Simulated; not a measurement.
System: CaCl2 (Pnnm, No. 58). Method: r²SCAN (PAW).

Settings: plane-wave cutoff 560 eV, 8×6×6 k mesh (along the axes of the cell as run), Fermi–Dirac smearing 0.01 eV, scalar-relativistic PAW data made under PBE.

Cell (measured lattice):

```yaml
crystal:
  lattice:
    - [4.20000, 0.00000, 0.00000]
    - [0.00000, 6.24000, 0.00000]
    - [0.00000, 0.00000, 6.43000]
  atoms:
    - { symbol: Ca, position: [0.00000, 0.00000, 0.00000] }
    - { symbol: Ca, position: [0.50000, 0.50000, 0.50000] }
    - { symbol: Cl, position: [0.00000, 0.27500, 0.32500] }
    - { symbol: Cl, position: [0.50000, 0.77500, 0.17500] }
    - { symbol: Cl, position: [0.50000, 0.22500, 0.82500] }
    - { symbol: Cl, position: [0.00000, 0.72500, 0.67500] }
```

### Question
What does this level give for the band gap?

### Answer

* **band gap**: 5.97 eV (direct)

Measured, for comparison: band gap 6.9 eV (temperature not stated, not corrected to a static lattice; as tabulated in Aguado et al. (1999), arXiv:cond-mat/9901145). Computed (rounded) less measured: band gap -0.93 eV.

Note: cell and atoms aren't relaxed at this level (largest force component 0.13 eV/Å).

Computed values are for the static lattice.
